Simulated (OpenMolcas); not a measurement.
# C3H6O (propylene oxide): HF/def2-TZVP (RICD fitting)

Aim: the vertical singlet–triplet gap of C3H6O (propylene oxide) at HF/def2-TZVP (RICD fitting), from 2 runs. 

Program for the calculation: OpenMolcas 26.06.

**Experimental background.**

NIST CCCBDB quotes, for the gas: dipole moment 2.01 D.

The results are compared with them further down.

## 1. The molecule

C3H6O has 10 atoms, charge 0, and is taken as a singlet. SMILES: `CC1CO1`. The shape is that of a PBE0-D4/def2-TZVP optimisation.

Bond lengths: C1–C2 1.495 Å, C2–C3 1.459 Å, C2–O4 1.420 Å, C3–O4 1.418 Å, C1–H5 1.091 Å, C1–H6 1.093 Å, C1–H7 1.093 Å, C2–H8 1.090 Å, C3–H9 1.088 Å, C3–H10 1.087 Å. Some angles: C1–C2–C3 122.2°, C1–C2–O4 116.7°, C3–C2–O4 59.0°, C2–C3–O4 59.1°, C2–O4–C3 61.9°, C1–C2–H8 115.7°, C3–C2–H8 117.1°, O4–C2–H8 113.3°, C2–C1–H5 110.5°, C2–C1–H6 110.6°.

## 2. The energy at HF/def2-TZVP (RICD fitting)

Input file job.input:

```
&GATEWAY
 BASLIB=$CurrDir
 COORD
 10
 angstrom
 C        0.210800       0.403200      -1.162600
 C        0.448800      -0.233800       0.169000
 C       -0.546800      -0.202400       1.234900
 O       -0.330600      -1.380700       0.475800
 H       -0.858600       0.462700      -1.372600
 H        0.629100       1.412900      -1.185300
 H        0.685000      -0.176600      -1.958300
 H        1.492600      -0.328400       0.468200
 H       -1.496300       0.297800       1.056000
 H       -0.234000      -0.254600       2.274900
 BASIS=def2-TZVP
 GROUP=NoSym
 RICD

&SEWARD

&SCF
 PRORBITALS=1 1
```

The basis set def2-TZVP is read from a file made from the Basis Set Exchange's data (not shown).

Started as:

```bash
export MOLCAS_MEM=1860
pymolcas job.input > job.log
```

The log of the run:

```text
--- Start Module: gateway ---
[...]
--- Stop Module: gateway /rc=_RC_ALL_IS_WELL_ ---
--- Start Module: seward ---
[...]
      Basis functions          160
--- Stop Module: seward /rc=_RC_ALL_IS_WELL_ ---
[...]
--- Start Module: scf ---
[...]
       Convergence after  11 Iterations
[...]
::    Total SCF energy                               -191.9866273721
[...]
      Total spin, S                                     0.0000000000
[...]
      Total electronic charge=   32.000000
      Total            charge=   -0.000000
[...]
      Dipole Moment (debye):
      Origin of the operator (angstrom)=   -0.0640   -0.3628    0.1686
                   X=  5.4729E-01               Y=  2.1336E+00               Z=  1.7879E-01           Total=  2.2099E+00
      Quadrupole Moment (debye*angstrom):
[...]
--- Stop Module: scf /rc=_RC_ALL_IS_WELL_ ---
[...]
```

It took 11 s on 1 thread of Arm Neoverse V1, shared host; peak memory 0.18 GiB.

## 3. The triplet at the same level

Changes to job.input since step 2:

```diff
@@ -1,4 +1,4 @@
 &GATEWAY
- BASLIB=$CurrDir
- COORD
+ BasLib = $CurrDir
+ Coord
  10
@@ -15,4 +15,4 @@
  H       -0.234000      -0.254600       2.274900
- BASIS=def2-TZVP
- GROUP=NoSym
+ Basis = def2-TZVP
+ Group = NoSym
  RICD
@@ -22,2 +22,4 @@
 &SCF
- PRORBITALS=1 1
+ UHF
+ Spin = 3
+ PrOrbitals = 1 1
```

The basis set def2-TZVP is read from a file made from the Basis Set Exchange's data (not shown).

Started as:

```bash
export MOLCAS_MEM=1860
pymolcas job.input > job.log
```

The log of the run:

```text
--- Start Module: gateway ---
[...]
--- Stop Module: gateway /rc=_RC_ALL_IS_WELL_ ---
--- Start Module: seward ---
[...]
      Basis functions          160
--- Stop Module: seward /rc=_RC_ALL_IS_WELL_ ---
[...]
--- Start Module: scf ---
[...]
       Convergence after  26 Iterations
[...]
::    Total SCF energy                               -191.7141932295
[...]
      Total spin, S                                     1.0064239202
[...]
      Total electronic charge=   32.000000
      Total            charge=   -0.000000
[...]
      Dipole Moment (debye):
      Origin of the operator (angstrom)=   -0.0640   -0.3628    0.1686
                   X=  1.7024E+00               Y= -1.8760E-01               Z= -2.2292E+00           Total=  2.8111E+00
      Quadrupole Moment (debye*angstrom):
[...]
--- Stop Module: scf /rc=_RC_ALL_IS_WELL_ ---
[...]
```

Run time: 37 s. Hardware: 1 thread of Arm Neoverse V1, shared host; peak memory 0.18 GiB.

## 4. Outcome

Level: HF/def2-TZVP (RICD fitting).

```
                                        quantity          value
                           singlet: total energy  -191.98663 Eh
                          singlet: dipole moment         2.21 D
                            singlet: HOMO energy      -11.77 eV
                            singlet: LUMO energy        4.04 eV
                          singlet: HOMO–LUMO gap       15.82 eV
                           triplet: total energy  -191.71419 Eh
                          triplet: dipole moment         2.81 D
     triplet: HOMO energy (highest over α and β)       -2.41 eV
      triplet: LUMO energy (lowest over α and β)        0.89 eV
                                   triplet: ⟨S²⟩          2.019
vertical energy of the triplet above the singlet       7.413 eV
```

In words: At this shape the triplet lies 7.41 eV (171 kcal/mol) above the singlet. Mulliken charges (singlet) run from -0.45 on O4 to +0.15 on C2; they depend strongly on the basis. At HF/def2-TZVP: Experiment gives 2.01 D for the dipole moment (NIST CCCBDB), so the computed value is 0.20 D (10 %) too high.
